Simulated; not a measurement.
# GeO2, first-principles data

GeO$_{2}$:
```yaml
crystal:
  lattice:
    - [4.42833, 0.00000, 0.00000]
    - [0.00000, 4.42833, 0.00000]
    - [0.00000, 0.00000, 2.88437]
  atoms:
    - { symbol: Ge, position: [0.50000, 0.50000, 0.50000] }
    - { symbol: Ge, position: [0.00000, 0.00000, 0.00000] }
    - { symbol: O, position: [0.69370, 0.69370, 0.00000] }
    - { symbol: O, position: [0.30630, 0.30630, 0.00000] }
    - { symbol: O, position: [0.80630, 0.19370, 0.50000] }
    - { symbol: O, position: [0.19370, 0.80630, 0.50000] }
```

Space group P4_2/mnm (No. 136), rutile; conventional cell a = b = 4.428 Å, c = 2.884 Å, α = β = γ = 90.00°.

Method: the unnamed program at the PBEsol level (PAW). The cell and atoms are relaxed at this level. Other levels are named where they apply.

Cell and energy:

```yaml
volume_per_atom: 9.43 Å³
density: 6.14 g/cm³
Formation energy from the elements (no fitted shifts): -1.70 eV/atom
```

Electronic structure:

```yaml
band_gap: 1.56 eV (direct)
valence_band_maximum: at Γ
conduction_band_minimum: at Γ
electron_effective_mass: 0.20, 0.24, 0.24 mₑ (principal values)
Electron effective mass with spin–orbit coupling: 0.20, 0.24, 0.24 mₑ (principal values)
hole_effective_mass: 1.1, 1.1, 1.8 mₑ (principal values)
Hole effective mass with spin–orbit coupling: 1.1, 1.1, 1.8 mₑ (principal values)
HSE06 gap on the PBEsol cell: 3.54 eV
Gap with spin–orbit coupling: 1.56 eV
```

Mechanics:

```yaml
Bulk modulus (Birch–Murnaghan fit): 217 GPa
Pressure derivative B′: 6.1
Elastic constants (relaxed ions, GPa): C11 = 291, C12 = 172, C13 = 167, C33 = 536, C44 = 141, C66 = 244
mechanical_stability: stable (all eigenvalues of C positive)
hill_bulk_and_shear_moduli: 229 and 132 GPa
Young's modulus: 332 GPa
Poisson's ratio: 0.26
debye_temperature_from_the_elastic_constants: 726 K
```

Dielectric response:

```yaml
Electronic dielectric constant ε∞ (DFPT): 4.37 (xx = yy), 4.67 (zz)
Static dielectric constant ε0 (ions relaxed, cell fixed): 15.6 (xx = yy), 11.1 (zz)
Born charges (a third of the trace): Ge +4.23, O -2.12 e
```

Phonons:

```yaml
Highest zone-centre frequency (without LO–TO term): 817 cm⁻¹
zone_centre_stability: no imaginary mode at Γ
dynamical_stability_on_the_path: stable (no imaginary branch)
zero_point_energy: 80.8 meV/atom
Vibrational entropy at 300 K: 14.4 J/(K·mol of atoms)
```

Measured values beside these (the calculation is for a static lattice, so differences also hold thermal and zero-point effects unless the basis says static lattice):

```tsv
quantity	measured	PBEsol	basis and source
gap (eV)	4.68	1.56 (1.56 with spin–orbit coupling); HSE06 3.54	direct (forbidden), UV absorption; temperature not stated; as given in Kelsey A. Mengle, Sieun Chae, Emmanouil Kioupakis, Journal of Applied Physics (2019), arXiv:1905.10301
a (Å)	4.397	4.428	temperature not stated; as given in Shoichiro Saito, Tomoya Ono, Japanese Journal of Applied Physics (2011), arXiv:1008.4998
c (Å)	2.862	2.884	room temperature; as given in Zenji Hiroi, Progress in Solid State Chemistry (2015), arXiv:1503.02262
C11 (GPa)	337	291	temperature not stated; as given in Cem Sevik, Ceyhun Bulutay, Journal of Materials Science (2007), arXiv:cond-mat/0610176
C12 (GPa)	188	172	temperature not stated; as given in Cem Sevik, Ceyhun Bulutay, Journal of Materials Science (2007), arXiv:cond-mat/0610176
C13 (GPa)	187	167	temperature not stated; as given in Cem Sevik, Ceyhun Bulutay, Journal of Materials Science (2007), arXiv:cond-mat/0610176
C33 (GPa)	599	536	temperature not stated; as given in Cem Sevik, Ceyhun Bulutay, Journal of Materials Science (2007), arXiv:cond-mat/0610176
C44 (GPa)	162	141	temperature not stated; as given in Cem Sevik, Ceyhun Bulutay, Journal of Materials Science (2007), arXiv:cond-mat/0610176
```

The PBEsol relaxation kept the symmetry of its start. The references are the lowest solids computed at this level, not always the standard phases (solids in place of the gases). Spin–orbit coupling is left out wherever it is not named.

Potentials: the earlier of the program's two PAW sets. The files were generated under PBE; for other functionals the program regenerates the frozen cores, and for LDA and PBEsol the local potential too.
